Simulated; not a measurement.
Task: IrO₂ (rutile, P4_2/mnm) is relaxed with DFT-PBEsol with PAW potentials. What lattice parameters of the conventional cell result?

Result: a = 4.471 Å, c = 3.154 Å.

Task: Give the free coordinates with the occupied sites.

Result: In one choice of origin and axes:

```
atom  site  symmetry       x       y       z
----  ----  --------  ------  ------  ------
Ir      2a      m.mm  0.0000  0.0000  0.0000
O       4f      m.2m  0.3089  0.3089  0.0000
```

Task: Is it a metal or does it have a gap at this level?

Result: No gap at this level.

Measured, for comparison: a (Å) 4.505 [room temperature; as given in Zenji Hiroi, Progress in Solid State Chemistry (2015), arXiv:1503.02262] against 4.471; c (Å) 3.159 [room temperature; as given in Zenji Hiroi, Progress in Solid State Chemistry (2015), arXiv:1503.02262] against 3.154. The calculation is for a static lattice.

The PBEsol relaxation kept the symmetry of its start. The run is not spin-polarised. The volume moved by -16 % from the start of the relaxation. Scalar-relativistic: spin–orbit coupling is off unless named, which matters more the heavier the elements.

Potentials: the later of the program's two PAW sets.
